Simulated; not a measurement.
# CH₂Al (quartet): correlated methods under varied settings at distance Al1–C2 = 3.571 Å

Aim: run CH₂Al (quartet) at one geometry under a spread of methods and options, and see what each costs and gives.

The runs use an electronic-structure code, Gaussian basis; the settings change from run to run.

18 further runs of the same task are left out: 15 that didn't finish, 3 set aside as unsound or not needed.

## Step 1: The system

The geometry derives from a PBE0/def2-TZVP stationary point (not a proven minimum). One bond is set to the value named and the two fragments are kept rigid.

4 atoms, charge 0, spin multiplicity 4.

Atoms are counted from 1 here; the program's logs count them from 0.

Bond lengths: Al1–H3 1.580 Å, Al1–H4 1.580 Å. Angles: H3–Al1–H4 124.6°.

## Step 2: CCSDT on ROHF/6-31G

in.yaml reads:

```yaml
crystal:
  periodic: [false, false, false]
  atoms:
    - {symbol: Al, position_ang: [0.000000, 0.000000, 1.009766]}
    - {symbol: C, position_ang: [0.000000, 0.000000, -2.561234]}
    - {symbol: H, position_ang: [0.000000, 1.398998, 1.744740]}
    - {symbol: H, position_ang: [0.000000, -1.398998, 1.744740]}
basis:
  gaussian: {orbitals: 6-31G}
magnetization: {spin_polarized: false, initial_magnetization: 3}
correlation: {method: ccsdt, electrons: outside_noble_gas}
```

The run is started by

```bash
dft run in.yaml --threads 1 --pin off --events-out ev --progress --plain --max-ram 2393MiB
```

Standard output, shortened:

```text
Functional definition: HF
  name "HF"
  cite "Fock, Z. Phys. 61, 126 (1930) doi:10.1007/BF01340294"
  parent pbe
[...]
559 factors; integrals over basis functions are off by at most 1.4e-7 eV
[...]
mean field -7637.36988724 eV, -280.6681665607 hartree, gradient 6.5e-6 eV, S^2 3.750000; 15 other end points of the search recorded, 0 dependent functions left out
[...]
determinant -7637.36988724 eV, -280.6681665607 hartree, with singles and doubles -7639.68897192 eV, -280.7533913507 hartree
determinant -7637.04002591 eV, -280.6560443804 hartree, with singles and doubles -7639.29559022 eV, -280.7389348401 hartree
determinant -7637.02982150 eV, -280.6556693753 hartree, with singles and doubles -7639.28617112 eV, -280.7385886946 hartree
determinant -7635.72115958 eV, -280.6075769369 hartree, with singles and doubles -7638.25713095 eV, -280.7007721656 hartree
determinant -7635.66334003 eV, -280.6054521075 hartree, with singles and doubles -7638.20610613 eV, -280.6988970384 hartree
determinant -7635.45063461 eV, -280.5976353275 hartree, with singles and doubles -7638.01192953 eV, -280.6917611799 hartree
determinant -7635.30746789 eV, -280.5923740475 hartree, with singles and doubles -7638.65300197 eV, -280.7153201574 hartree
determinant -7637.36988724 eV, -280.6681665607 hartree, with singles and doubles -7639.69110364 eV, -280.7534696901 hartree
determinant -7637.04002591 eV, -280.6560443804 hartree, with singles and doubles -7639.29563423 eV, -280.7389364575 hartree
determinant -7637.02982150 eV, -280.6556693753 hartree, with singles and doubles -7639.28642902 eV, -280.7385981720 hartree
6 core orbitals not correlated: weight in the atoms' cores, before any rotation towards them, 1.000 or more for the frozen orbitals, at most 0.000 for the correlated occupied ones
reference -7637.36988724 eV, -280.6681665607 hartree; 6, 3 occupied and 14, 17 virtual orbitals, 559 factors
second order -1.51293807 eV of doubles, -0.02234103 eV of singles
cycle   1  -2.00416247 eV  change   -4.7e-1 eV  update   6.6e-2
[...]
cycle  29  -2.36934739 eV  change    4.2e-8 eV  update   7.5e-7
Total energy: -7639.73923463 eV, -280.7552384715 hartree
```

Wall time 5.5 s (1 thread of Arm Neoverse N1, shared host).

From the report: correlation -2.3693 eV; T1 0.024; largest double amplitude 0.11.

## Step 3: CCSDT(Q)/B/6-31G

Edit in.yaml of step 2 so:

```diff
@@ -10,2 +10,4 @@
 magnetization: {spin_polarized: false, initial_magnetization: 3}
-correlation: {method: ccsdt, electrons: outside_noble_gas}
+hamiltonian: {xc: {name: B3LYP}}
+correlation: {method: ccsdt_q_b, electrons: valence}
+output: {forces: true}
```

The command is unchanged.

Standard output, shortened:

```text
Functional definition: B3LYP
  name "B3LYP"
  cite "Stephens, Devlin, Chabalowski & Frisch, J. Phys. Chem. 98, 11623 (1994) doi:10.1021/j100096a001"
  cite "Becke, Phys. Rev. A 38, 3098 (1988) doi:10.1103/PhysRevA.38.3098"
  cite "Lee, Yang & Parr, Phys. Rev. B 37, 785 (1988) doi:10.1103/PhysRevB.37.785"
  cite "Vosko, Wilk & Nusair, Can. J. Phys. 58, 1200 (1980) doi:10.1139/p80-159"
[...]
559 factors; integrals over basis functions are off by at most 1.4e-7 eV
[...]
mean field -7657.53112674 eV, -281.4090784468 hartree, gradient 2.8e-7 eV, S^2 3.750000; 6 other end points of the search recorded, 0 dependent functions left out
[...]
6 core orbitals not correlated: weight in the atoms' cores, before any rotation towards them, 1.000 or more for the frozen orbitals, at most 0.000 for the correlated occupied ones
reference -7636.94341661 eV, -280.6524940542 hartree; 6, 3 occupied and 14, 17 virtual orbitals, 559 factors
second order -1.72056565 eV of doubles, -0.23842318 eV of singles
cycle   1  -2.40482686 eV  change   -4.5e-1 eV  update   6.6e-2
[...]
cycle  29  -2.74391996 eV  change    1.7e-7 eV  update   2.2e-7
perturbative correction -0.00142575 eV, -0.0000523952 hartree
[...]
Total energy: -7639.68876231 eV, -280.7533836479 hartree
Atom 0 at     0.000000     0.000000     1.009766 Å, force    -0.000000    -0.000000    -1.173175 eV/Å
Atom 1 at     0.000000     0.000000    -2.561234 Å, force     0.000000     0.000000     0.459588 eV/Å
Atom 2 at     0.000000     1.398998     1.744740 Å, force    -0.000000     0.584344     0.356793 eV/Å
Atom 3 at     0.000000    -1.398998     1.744740 Å, force    -0.000000    -0.584344     0.356793 eV/Å
Dipole moment:     0.000000     0.000000     0.199728 e Å
```

It took 34 s on 1 thread of Arm Neoverse N1, shared host.

From the report: correlation -2.7453 eV; T1 0.038; largest double amplitude 0.11. The orbitals are Kohn-Sham ones, so correlation energy and T1 don't compare with those on Hartree-Fock orbitals.

## Step 4: BCCD(T) on UHF/6-31G

Edit in.yaml of step 3 so:

```diff
@@ -9,5 +9,6 @@
   gaussian: {orbitals: 6-31G}
-magnetization: {spin_polarized: false, initial_magnetization: 3}
-hamiltonian: {xc: {name: B3LYP}}
-correlation: {method: ccsdt_q_b, electrons: valence}
+magnetization: {spin_polarized: true, initial_magnetization: 3}
+correlation: {method: bccd_t, electrons: all}
+accuracy: high
+scf: {lower_state_search: off}
 output: {forces: true}
```

Launched as before.

Standard output, shortened:

```text
Functional definition: HF
  name "HF"
  cite "Fock, Z. Phys. 61, 126 (1930) doi:10.1007/BF01340294"
  parent pbe
[...]
577 factors; integrals over basis functions are off by at most 6.2e-9 eV
[...]
mean field -7637.40909247 eV, -280.6696073264 hartree, gradient 7.1e-8 eV, S^2 3.755443; 0 other end points of the search recorded, 0 dependent functions left out
reference -7637.40909247 eV, -280.6696073264 hartree; 12, 9 occupied and 14, 17 virtual orbitals, 577 factors
second order -1.62600537 eV of doubles, -0.00000000 eV of singles
cycle   1  -2.08680127 eV  change   -4.6e-1 eV  update   6.5e-2
[...]
cycle  35  -2.39097446 eV  change   2.2e-10 eV  update   1.4e-9
perturbative correction -0.03540336 eV, -0.0013010493 hartree
[...]
Total energy: -7639.83547028 eV, -280.7587750663 hartree
Atom 0 at     0.000000     0.000000     1.009766 Å, force     0.000000    -0.000000    -1.158281 eV/Å
Atom 1 at     0.000000     0.000000    -2.561234 Å, force    -0.000000     0.000000     0.441607 eV/Å
Atom 2 at     0.000000     1.398998     1.744740 Å, force    -0.000000     0.576648     0.358337 eV/Å
Atom 3 at     0.000000    -1.398998     1.744740 Å, force    -0.000000    -0.576648     0.358337 eV/Å
Dipole moment:    -0.000000     0.000000     0.197677 e Å
Checks for a lower state left out: starts, cluster_reference, orbital_swaps, neighbouring_geometries, increment
```

Run time: 12 s. Hardware: 1 thread of Arm Neoverse N1, shared host.

From the report: ⟨S²⟩ of the determinant 3.755 (pure quartet: 3.75); correlation -2.4264 eV; largest double amplitude 0.10.

## Step 5: CCSD(T) on UHF/def2-SVP

Edit in.yaml of step 4 so:

```diff
@@ -8,7 +8,5 @@
 basis:
-  gaussian: {orbitals: 6-31G}
+  gaussian: {orbitals: def2-SVP}
 magnetization: {spin_polarized: true, initial_magnetization: 3}
-correlation: {method: bccd_t, electrons: all}
-accuracy: high
-scf: {lower_state_search: off}
+correlation: {method: ccsd_t, electrons: all, diis_vectors: 12}
 output: {forces: true}
```

Same command.

Standard output, shortened:

```text
Functional definition: HF
  name "HF"
  cite "Fock, Z. Phys. 61, 126 (1930) doi:10.1007/BF01340294"
  parent pbe
[...]
408 factors; integrals over basis functions are off by at most 8.2e-4 eV
[...]
mean field -7635.39467133 eV, -280.5955787151 hartree, gradient 2.7e-6 eV, S^2 3.761482; 20 other end points of the search recorded, 0 dependent functions left out
determinant -7635.39467133 eV, -280.5955787151 hartree, with singles and doubles -7639.61543424 eV, -280.7506888909 hartree
determinant -7635.02785721 eV, -280.5820985449 hartree, with singles and doubles -7639.19675705 eV, -280.7353027881 hartree
determinant -7635.01762306 eV, -280.5817224468 hartree, with singles and doubles -7639.18772828 eV, -280.7349709867 hartree
determinant -7633.65740757 eV, -280.5317354492 hartree, with singles and doubles -7638.02054554 eV, -280.6920778122 hartree
[...]
determinant -7635.01762306 eV, -280.5817224468 hartree, with singles and doubles -7639.18774208 eV, -280.7349714939 hartree
reference -7635.39467133 eV, -280.5955787151 hartree; 12, 9 occupied and 30, 33 virtual orbitals, 408 factors
second order -3.20603819 eV of doubles, -0.00000000 eV of singles
cycle   1  -4.22141318 eV  change   -2.3e-6 eV  update   1.8e-6
[...]
cycle   6  -4.22141429 eV  change   -5.4e-8 eV  update   1.4e-7
perturbative correction -0.07379374 eV, -0.0027118698 hartree
[...]
Total energy: -7639.68987936 eV, -280.7534246988 hartree
Atom 0 at     0.000000     0.000000     1.009766 Å, force    -0.000000    -0.000000    -0.628585 eV/Å
Atom 1 at     0.000000     0.000000    -2.561234 Å, force     0.000000    -0.000000     0.507647 eV/Å
Atom 2 at     0.000000     1.398998     1.744740 Å, force    -0.000000     0.014636     0.060469 eV/Å
Atom 3 at     0.000000    -1.398998     1.744740 Å, force    -0.000000    -0.014636     0.060469 eV/Å
Dipole moment:     0.000000    -0.000000     0.254221 e Å
```

Wall time 43 s (1 thread of Arm Neoverse N1, shared host).

From the report: ⟨S²⟩ of the determinant 3.761 (pure quartet: 3.75); correlation -4.2952 eV; T1 0.014; largest double amplitude 0.10.

## Step 6: MRCISD+Q(7,8)/6-31G

in.yaml reads:

```yaml
crystal:
  periodic: [false, false, false]
  atoms:
    - {symbol: Al, position_ang: [0.000000, 0.000000, 1.009766]}
    - {symbol: C, position_ang: [0.000000, 0.000000, -2.561234]}
    - {symbol: H, position_ang: [0.000000, 1.398998, 1.744740]}
    - {symbol: H, position_ang: [0.000000, -1.398998, 1.744740]}
basis:
  gaussian: {orbitals: 6-31G}
magnetization: {spin_polarized: false, initial_magnetization: 3}
correlation: {method: fic_mrcisd_q, electrons: outside_noble_gas, active_space: {window: {electrons: 7, orbitals: 8}}}
accuracy: high
scf: {lower_state_search: full}
```

The command is unchanged.

Standard output, shortened:

```text
Functional definition: HF
  name "HF"
  cite "Fock, Z. Phys. 61, 126 (1930) doi:10.1007/BF01340294"
  parent pbe
[...]
577 factors; integrals over basis functions are off by at most 6.2e-9 eV
[...]
mean field -7637.36988727 eV, -280.6681665619 hartree, gradient 5.6e-8 eV, S^2 3.750000; 16 other end points of the search recorded, 0 dependent functions left out
reference -7637.36988727 eV, -280.6681665619 hartree; 12, 9 occupied and 14, 17 virtual orbitals, 577 factors
state -7638.41971357 eV, -280.7067469669 hartree
contracted CI cycle   1: correlation 0.00000000 eV, 0.0000000000 hartree, residual 7.22e0 eV
contracted CI cycle   2: correlation -1.18859064 eV, -0.0436799002 hartree, residual 1.52e0 eV
contracted CI cycle   3: correlation -1.25121780 eV, -0.0459814062 hartree, residual 4.94e-1 eV
contracted CI cycle   4: correlation -1.25798060 eV, -0.0462299345 hartree, residual 1.70e-1 eV
[...]
contracted CI cycle  17: correlation -1.36163198 eV, -0.0500390523 hartree, residual 6.73e-5 eV
contracted CI cycle  18: correlation -1.36163198 eV, -0.0500390523 hartree, residual 3.63e-5 eV
contracted CI cycle  19: correlation -1.36163198 eV, -0.0500390523 hartree, residual 1.90e-5 eV
contracted CI cycle  20: correlation -1.36163198 eV, -0.0500390523 hartree, residual 7.67e-6 eV
contracted CI cycle  21: correlation -1.36163198 eV, -0.0500390523 hartree, residual 2.68e-6 eV
state -7638.31693012 eV, -280.7029697449 hartree; corrected -7639.74605941 eV, -280.7554892774 hartree
state -7638.31693012 eV, -280.7029697449 hartree; corrected -7639.74605941 eV, -280.7554892774 hartree
the orbitals are reached from a further start. From the first start the search ends at -7638.41937885 eV, -280.7067346661 hartree
WARN: the results are in doubt because another end's mean lies 0.103 eV lower, and its corrected mean 0.017 eV higher
Total energy: -7639.74605941 eV, -280.7554892774 hartree
In doubt: another end's mean lies 0.103 eV lower, and its corrected mean 0.017 eV higher
```

Wall time 32 s (1 thread of Arm Neoverse N1, shared host).

From the report: 402 determinants; active occupations 1.97, 1.97, 1.00, 1.00, 1.00, 0.03, 0.02, 0.01. The program marks this result as in doubt; its last lines say why.

## Step 7: The runs in one table

Where basis and cores are those of an earlier FCI/6-31G run (-7639.7408 eV), and the state is the same kind, the miss against it is given. † marks a result that the program doubts.

| level | correlated | functions | energy (eV) | from FCI (meV) | time |
| --- | --- | --- | --- | --- | --- |
| CCSDT on ROHF/6-31G | outside noble gas | 26 | -7639.7392 | 1.6 | 5.5 s |
| CCSDT(Q)/B/6-31G (on B3LYP orbitals) | valence | 26 | -7639.6888 | 52.0 | 34 s |
| BCCD(T) on UHF/6-31G | all | 26 | -7639.8355 |  | 12 s |
| CCSD(T) on UHF/def2-SVP | all | 42 | -7639.6899 |  | 43 s |
| MRCISD+Q(7,8)/6-31G † | outside noble gas | 26 | -7639.7461 | -5.3 | 32 s |

## Step 8: Outcome

| quantity | value |
| --- | --- |
| runs | 5 |
| quickest | CCSDT on ROHF/6-31G, 5.5 s |
| slowest | CCSD(T) on UHF/def2-SVP, 43 s |

**Reading.** Total energies in different bases, with other cores or another treatment of relativity can't be set against each other. CCSD(T) on UHF/def2-SVP took 8 times as long as CCSDT on ROHF/6-31G; the jobs differ in more than the method. Among the correlated runs with a miss given, it spans -5 to +52 meV. Cores frozen from Kohn-Sham orbitals shift the total energy.
